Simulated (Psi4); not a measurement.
# A workflow on CH3F (fluoromethane), part 2 of 2

Psi4 1.11.

## Step 3: Vibrational wavenumbers at BP86/def2-SVP (density fitting) (run 2)

File job.in:

```
memory 1600 MB

molecule m {
  0 1
  C     -0.050710     0.032919     0.007811
  F      1.097585    -0.712764    -0.169147
  H     -0.947552    -0.623147    -0.055964
  H     -0.123657     0.817091    -0.778679
  H     -0.037671     0.526110     1.005515
  units angstrom
}

set basis def2-SVP
set t 700.0
set rotational_symmetry_number 3

e, wfn = frequency('bp86', return_wfn=True)
```

Run with:

```
psi4 -n 1 job.in job.out
```

job.out:

```text
Psi4 1.11 release

         ----------------------------------------------------------
                                   FINDIF
         ----------------------------------------------------------

  Using finite-differences of gradients to determine vibrational frequencies and
  normal modes. Resulting frequencies are only valid at stationary points.
    Generating geometries for use with 3-point formula.
    Displacement size will be 5.00e-03.
    Number of atoms is 5.
    Number of irreps is 1.
    Number of SALCs is 12.
    Translations projected? 1. Rotations projected? 0.
    Index of SALCs per irrep:
      1 :  0  1  2  3  4  5  6  7  8  9  10  11
    Number of SALCs per irrep:
      Irrep 1: 12
    Number of geometries (including reference) is 25.
    Number of displacements per irrep:
      Irrep 1: 24
 25 displacements needed ...

  //>>>>>>>>>>>>>>>>>>>>>>>>>>>>>>>>>>>//
  //    FiniteDifference Computations  //
  //<<<<<<<<<<<<<<<<<<<<<<<<<<<<<<<<<<<//

    -----------------------------------------------------------------------
                               Psi4 1.11 release

    h
    h
    h

    -----------------------------------------------------------------------

    Memory:     1.5 GiB
    Threads:    1
                ecpint, einsums, f̶o̶r̶t̶e̶, gauxc, gcp, g̶d̶m̶a̶, geometric, g̶p̶u̶_̶d̶f̶c̶c̶,
                i̶n̶t̶e̶g̶r̶a̶t̶o̶r̶x̶x̶, i̶p̶i̶, libefp, m̶d̶i̶, m̶p̶2̶d̶, m̶r̶c̶c̶, ooo,
                o̶p̶e̶n̶f̶e̶r̶m̶i̶o̶n̶p̶s̶i̶4̶, pcmsolver, p̶s̶i̶4̶f̶o̶c̶k̶c̶i̶, p̶s̶i̶x̶a̶s̶,
                p̶y̶e̶i̶n̶s̶u̶m̶s̶, r̶e̶s̶p̶, s̶i̶m̶i̶n̶t̶, s̶n̶s̶m̶p̶2̶,
                v̶2̶r̶d̶m̶_̶c̶a̶s̶s̶c̶f̶

gradient() will perform analytic gradient computation.

   => Loading Basis Set <=

    Name: DEF2-SVP
    Role: ORBITAL
    Keyword: BASIS

         ---------------------------------------------------------
                                   SCF
                              RKS Reference
                        1 Threads,   1525 MiB Core
         ---------------------------------------------------------

  ==> Geometry <==

    Molecular point group: c1
    Full point group: C1

    Geometry (in Bohr), charge = 0, multiplicity = 1:

       Center              X                  Y                   Z               Mass
    ------------   -----------------  -----------------  -----------------  -----------------
         C           -1.158186790621     0.752106557115     0.178482428010    12.000000000000
         F            1.011776270612    -0.657030089295    -0.155919727699    18.998403162730
         H           -2.852972548429    -0.487678503109     0.057965144359     1.007825032230
         H           -1.296036642295     2.233976872368    -1.307768272402     1.007825032230
         H           -1.133546651671     1.684102474656     2.063869742283     1.007825032230

  Running in c1 symmetry.

  Rotational constants: A =      5.10676  B =      0.85000  C =      0.85000 [cm^-1]
  Rotational constants: A = 153096.89739  B =  25482.29830  C =  25482.29237 [MHz]
  Nuclear repulsion =   37.102593659726246

  Charge       = 0
  Multiplicity = 1
  Electrons    = 18
  Nalpha       = 9
  Nbeta        = 9

  ==> Algorithm <==

  SCF Algorithm Type is DF.
  DIIS enabled.
  MOM disabled.
  Fractional occupation disabled.
  Guess Type is SAD.
  Energy threshold   = 1.00e-08
  Density threshold  = 1.00e-08
  Integral threshold = 1.00e-12

  ==> Primary Basis <==

  Basis Set: DEF2-SVP
    Blend: DEF2-SVP
    Number of shells: 21
    Number of basis functions: 43
    Number of Cartesian functions: 45
    Spherical Harmonics?: true
    Max angular momentum: 2

  ==> DFT Potential <==

   => LibXC <=

    Version 7.1.2

   => Composite Functional: BP86 <=

    BP86 GGA Exchange-Correlation Functional

    Deriv               =              1
    GGA                 =           TRUE
    Meta                =          FALSE

    Exchange Hybrid     =          FALSE
    MP2 Hybrid          =          FALSE

   => Exchange Functionals <=

    1.0000     XC_GGA_X_B88

   => Correlation Functionals <=

    1.0000     XC_GGA_C_P86

   => LibXC Density Thresholds  <==

    XC_GGA_C_P86:  1.00E-15
    XC_GGA_X_B88:  1.00E-15

   => Molecular Quadrature <=

    Radial Scheme          =       TREUTLER
    Pruning Scheme         =           NONE
    Nuclear Scheme         =       TREUTLER

    Blocking Scheme        =         OCTREE
    BS radius alpha        =              1
    Pruning alpha          =              1
    Radial Points          =             75
    Spherical Points       =            302
    Total Points           =         109304
    Total Blocks           =            872
    Max Points             =            256
    Max Functions          =             43
    Weights Tolerance      =       1.00E-15

   => Loading Basis Set <=

    Name: (DEF2-SVP AUX)
    Role: JKFIT
    Keyword: DF_BASIS_SCF

  ==> Integral Setup <==

  DFHelper Memory: AOs need 0.004 GiB; user supplied 0.988 GiB.
  SCF_SUBTYPE=INCORE selected. In-core MEM_DF algorithm will be used.
  Using in-core AOs.

  ==> MemDFJK: Density-Fitted J/K Matrices <==

    J tasked:                   Yes
    K tasked:                    No
    wK tasked:                   No
    Memory [MiB]:              1011
    Algorithm:                 Core
    Schwarz Cutoff:           1E-12
    Mask sparsity (%):       0.0000
    Fitting Condition:        1E-10

   => Auxiliary Basis Set <=

  Basis Set: (DEF2-SVP AUX)
    Blend: DEF2-UNIVERSAL-JKFIT
    Number of shells: 68
    Number of basis functions: 206
    Number of Cartesian functions: 242
    Spherical Harmonics?: true
    Max angular momentum: 4

[... 28 lines left out ...]
   @DF-RKS iter   6:  -139.62636671463798   -1.43213e-05   7.64558e-06 DIIS
[... 59 lines left out ...]
 Dipole X            :          2.5862907           -3.1256902           -0.5393994
[... 181 lines left out ...]
   @DF-RKS iter   8:  -139.62636576748767   -6.42956e-10   4.03910e-08 DIIS
[... 41 lines left out ...]
 Dipole Z            :         -0.3984477            0.4816836            0.0832359
[... 150 lines left out ...]
  Energy and wave function converged.
[... 158 lines left out ...]
    Weights Tolerance      =       1.00E-15
[... 44 lines left out ...]
  @DF-RKS Final Energy:  -139.62636665004618
[... 167 lines left out ...]
   @DF-RKS iter SAD:  -139.27185312990144   -1.39272e+02   0.00000e+00
[... 27 lines left out ...]
    One-Electron Energy =                -265.7856214114015643
[... 164 lines left out ...]
   @DF-RKS iter   2:  -139.42263012620003    7.55918e-02   1.39889e-02 DIIS/ADIIS
[... 27 lines left out ...]
    DFT Exchange-Correlation Energy =     -16.9661107001534219
[... 164 lines left out ...]
   @DF-RKS iter   4:  -139.62615650713218   -4.31346e-04   5.88175e-04 DIIS/ADIIS
[... 27 lines left out ...]
    VV10 Nonlocal Energy =                  0.0000000000000000
[... 164 lines left out ...]
   @DF-RKS iter   6:  -139.62636554219685   -1.41214e-05   7.64185e-06 DIIS
[... 41 lines left out ...]
 Dipole X            :          2.5820923           -3.1215031           -0.5394108
[... 150 lines left out ...]
   @DF-RKS iter   8:  -139.62636552988724   -6.41108e-10   4.14369e-08 DIIS
[... 41 lines left out ...]
 Dipole Z            :         -0.3985157            0.4816836            0.0831679
[... 150 lines left out ...]
  Energy and wave function converged.
[... 158 lines left out ...]
    Weights Tolerance      =       1.00E-15
[... 44 lines left out ...]
  @DF-RKS Final Energy:  -139.62636586718600
[... 167 lines left out ...]
   @DF-RKS iter SAD:  -139.27224150539314   -1.39272e+02   0.00000e+00
[... 27 lines left out ...]
    One-Electron Energy =                -265.7938819321792039
[... 164 lines left out ...]
   @DF-RKS iter   2:  -139.42265979666365    7.55472e-02   1.39881e-02 DIIS/ADIIS
[... 27 lines left out ...]
    DFT Exchange-Correlation Energy =     -16.9662024037503194
[... 164 lines left out ...]
   @DF-RKS iter   4:  -139.62615765137926   -4.28952e-04   5.85191e-04 DIIS/ADIIS
[... 27 lines left out ...]
    VV10 Nonlocal Energy =                  0.0000000000000000
[... 164 lines left out ...]
   @DF-RKS iter   6:  -139.62636466960004   -1.42443e-05   7.64702e-06 DIIS
[... 41 lines left out ...]
 Dipole X            :          2.5857573           -3.1256902           -0.5399329
[... 150 lines left out ...]
   @DF-RKS iter   8:  -139.62636503577804   -6.45741e-10   4.18124e-08 DIIS
[... 41 lines left out ...]
 Dipole Z            :         -0.3984774            0.4816836            0.0832062
[... 150 lines left out ...]
  Energy and wave function converged.
[... 158 lines left out ...]
    Weights Tolerance      =       1.00E-15
[... 44 lines left out ...]
  @DF-RKS Final Energy:  -139.62636607602255
[... 167 lines left out ...]
   @DF-RKS iter SAD:  -139.27238336765828   -1.39272e+02   0.00000e+00
[... 27 lines left out ...]
    One-Electron Energy =                -265.7991384137764044
[... 164 lines left out ...]
   @DF-RKS iter   2:  -139.42264977641452    7.55838e-02   1.39880e-02 DIIS/ADIIS
[... 27 lines left out ...]
    DFT Exchange-Correlation Energy =     -16.9660586941566613
[... 164 lines left out ...]
   @DF-RKS iter   4:  -139.62615788172272   -4.31345e-04   5.87477e-04 DIIS/ADIIS
[... 27 lines left out ...]
    VV10 Nonlocal Energy =                  0.0000000000000000
[... 164 lines left out ...]
   @DF-RKS iter   6:  -139.62636528061421   -1.42253e-05   7.64547e-06 DIIS
[... 41 lines left out ...]
 Dipole X            :          2.5862527           -3.1256902           -0.5394375
[... 150 lines left out ...]
   @DF-RKS iter   8:  -139.62636540127448   -6.35004e-09   4.11724e-08 DIIS
[... 41 lines left out ...]
 Dipole Z            :         -0.3979485            0.4816836            0.0837352
[... 150 lines left out ...]
  Energy and wave function converged.
[... 158 lines left out ...]
    Weights Tolerance      =       1.00E-15
[... 62 lines left out ...]
  @DF-RKS Final Energy:  -139.62636351691395
[... 111 lines left out ...]
  projected mass-weighted Hessian: Symmetric? True   Hermitian? True   Lin Dep Dim?  6 (6)
[... 42 lines left out ...]
  Vibration                       13                  14                  15
  Freq [cm^-1]                2925.7128           3014.8986           3014.9456
  Irrep                           A                   A                   A
  Reduced mass [u]              1.0292              1.1074              1.1074
  Force const [mDyne/A]         5.1908              5.9305              5.9307
  Turning point v=0 [a0]        0.2000              0.1899              0.1899
  RMS dev v=0 [a0 u^1/2]        0.1434              0.1413              0.1413
  IR activ [km/mol]            35.3807             45.9534             45.9475
  Char temp [K]               4209.4493           4337.7678           4337.8355
  ----------------------------------------------------------------------------------
      1   C                0.04 -0.02 -0.01   -0.00  0.02 -0.09   -0.05 -0.08 -0.01
      2   F                0.00 -0.00 -0.00    0.00 -0.00  0.00    0.00  0.00  0.00
      3   H               -0.46 -0.35 -0.03   -0.01 -0.00 -0.02    0.64  0.49  0.05
      4   H               -0.03  0.40 -0.41    0.03 -0.50  0.50   -0.03  0.27 -0.30
      5   H                0.01  0.25  0.52    0.03  0.31  0.63    0.00  0.16  0.38

  ==> Thermochemistry Components <==

  Entropy, S
    Electronic S                             0.000 [cal/(mol K)]        0.000 [J/(mol K)]       0.00000000 [mEh/K] (multiplicity = 1)
    Translational S                         40.744 [cal/(mol K)]      170.474 [J/(mol K)]       0.06493018 [mEh/K] (mol. weight = 34.0219 [u], P = 101325.00 [Pa])
    Rotational S                            19.081 [cal/(mol K)]       79.835 [J/(mol K)]       0.03040746 [mEh/K] (symmetry no. = 3)
    Vibrational S                            3.529 [cal/(mol K)]       14.764 [J/(mol K)]       0.00562328 [mEh/K]
  Total S                                   63.354 [cal/(mol K)]      265.073 [J/(mol K)]       0.10096092 [mEh/K]
  Correction S                               0.000 [cal/(mol K)]        0.000 [J/(mol K)]       0.00000000 [mEh/K]

  Constant volume heat capacity, Cv
    Electronic Cv                            0.000 [cal/(mol K)]        0.000 [J/(mol K)]       0.00000000 [mEh/K]
    Translational Cv                         2.981 [cal/(mol K)]       12.472 [J/(mol K)]       0.00475022 [mEh/K]
    Rotational Cv                            2.981 [cal/(mol K)]       12.472 [J/(mol K)]       0.00475022 [mEh/K]
    Vibrational Cv                           7.411 [cal/(mol K)]       31.007 [J/(mol K)]       0.01180981 [mEh/K]
  Total Cv                                  13.372 [cal/(mol K)]       55.950 [J/(mol K)]       0.02131024 [mEh/K]
  Correction Cv                              0.000 [cal/(mol K)]        0.000 [J/(mol K)]       0.00000000 [mEh/K]

  Constant pressure heat capacity, Cp
    Electronic Cp                            0.000 [cal/(mol K)]        0.000 [J/(mol K)]       0.00000000 [mEh/K]
    Translational Cp                         4.968 [cal/(mol K)]       20.786 [J/(mol K)]       0.00791703 [mEh/K]
    Rotational Cp                            2.981 [cal/(mol K)]       12.472 [J/(mol K)]       0.00475022 [mEh/K]
    Vibrational Cp                           7.411 [cal/(mol K)]       31.007 [J/(mol K)]       0.01180981 [mEh/K]
  Total Cp                                  15.360 [cal/(mol K)]       64.264 [J/(mol K)]       0.02447705 [mEh/K]
  Correction Cp                              0.000 [cal/(mol K)]        0.000 [J/(mol K)]       0.00000000 [mEh/K]

  ==> Thermochemistry Energy Analysis <==

  Raw electronic energy, E_e
  Total E_e, Electronic energy at well bottom                                          -139.62636674 [Eh]

  Zero-point vibrational energy, ZPVE = Sum_i omega_i / 2,  E_0 = E_e + ZPVE
    Vibrational ZPVE                        23.766 [kcal/mol]       99.438 [kJ/mol]       0.03787403 [Eh]        8312.389 [cm^-1]
  Correction ZPVE to E_e                    23.766 [kcal/mol]       99.438 [kJ/mol]       0.03787403 [Eh]        8312.389 [cm^-1]
  Total E_0, Enthalpy at 0 [K]                                                         -139.58849271 [Eh]
  *** Absolute enthalpy, not an enthalpy of formation ***

  Thermal (internal) energy, E (includes ZPVE and finite-temperature corrections)
    Electronic contrib to E beyond E_e       0.000 [kcal/mol]        0.000 [kJ/mol]       0.00000000 [Eh]
    Translational contrib to E               2.087 [kcal/mol]        8.730 [kJ/mol]       0.00332515 [Eh]
    Rotational contrib to E                  2.087 [kcal/mol]        8.730 [kJ/mol]       0.00332515 [Eh]
    Vibrational contrib to E                25.566 [kcal/mol]      106.968 [kJ/mol]       0.04074204 [Eh]
  Correction E                              29.739 [kcal/mol]      124.429 [kJ/mol]       0.04739235 [Eh]
  Total E, Thermal (internal) energy at  700.00 [K]                                    -139.57897439 [Eh]

  Enthalpy, H_trans = E_trans + k_B * T = E_trans + P * V
    Electronic contrib to H beyond E_e       0.000 [kcal/mol]        0.000 [kJ/mol]       0.00000000 [Eh]
    Translational contrib to H               3.478 [kcal/mol]       14.550 [kJ/mol]       0.00554192 [Eh]
    Rotational contrib to H                  2.087 [kcal/mol]        8.730 [kJ/mol]       0.00332515 [Eh]
    Vibrational contrib to H                25.566 [kcal/mol]      106.968 [kJ/mol]       0.04074204 [Eh]
  Correction H                              31.130 [kcal/mol]      130.249 [kJ/mol]       0.04960911 [Eh]
  Total H, Enthalpy at  700.00 [K]                                                     -139.57675762 [Eh]
  *** Absolute enthalpy, not an enthalpy of formation ***

  Gibbs free energy, G = H - T * S
    Electronic contrib to G beyond E_e       0.000 [kcal/mol]        0.000 [kJ/mol]       0.00000000 [Eh]
    Translational contrib to G             -25.043 [kcal/mol]     -104.782 [kJ/mol]      -0.03990921 [Eh]
    Rotational contrib to G                -11.270 [kcal/mol]      -47.154 [kJ/mol]      -0.01796007 [Eh]
    Vibrational contrib to G                23.096 [kcal/mol]       96.633 [kJ/mol]       0.03680575 [Eh]
  Correction G                             -13.218 [kcal/mol]      -55.302 [kJ/mol]      -0.02106353 [Eh]
  Total G, Gibbs energy at  700.00 [K]                                                 -139.64743027 [Eh]
  *** Absolute Gibbs energy, not a free energy of formation ***

    Psi4 run time: 0:00:49.98

[set-up sections that repeat, and orbital energies of the middle runs, are left out above]
```

Wall time 51 s (1 thread of Intel Xeon 6975P-C (Granite Rapids), shared host); peak memory 0.36 GiB.

## Step 4: Summary of results

The summary covers parts 1 to 2.

| quantity | value |
| --- | --- |
| run 1, BP86/def2-SVP: total energy at the end | -139.62637 Eh |
| run 1, BP86/def2-SVP: dipole moment | 1.65 D |
| run 1, BP86/def2-SVP: HOMO energy | -7.67 eV |
| run 1, BP86/def2-SVP: LUMO energy | 1.43 eV |
| run 1, BP86/def2-SVP: HOMO–LUMO gap | 9.10 eV |
| run 2, BP86/def2-SVP: lowest harmonic wavenumber | 1073 cm⁻¹ |
| run 2, BP86/def2-SVP: highest harmonic wavenumber | 3015 cm⁻¹ |
| run 2, BP86/def2-SVP: zero-point energy | 99.4 kJ/mol |
| run 2, BP86/def2-SVP: ideal-gas entropy at 700 K (symmetry number 3 as used) | 63.4 cal/(mol K) |

In words: The optimisation (run 1, BP86/def2-SVP) took 4 steps and changed the energy by -0.026 eV. All 9 modes (run 2, BP86/def2-SVP) are real, so the shape is a minimum at this level. Experiment gives 1.85 D for the dipole moment (NIST CCCBDB), so the computed value is 0.20 D (11 %) too low.
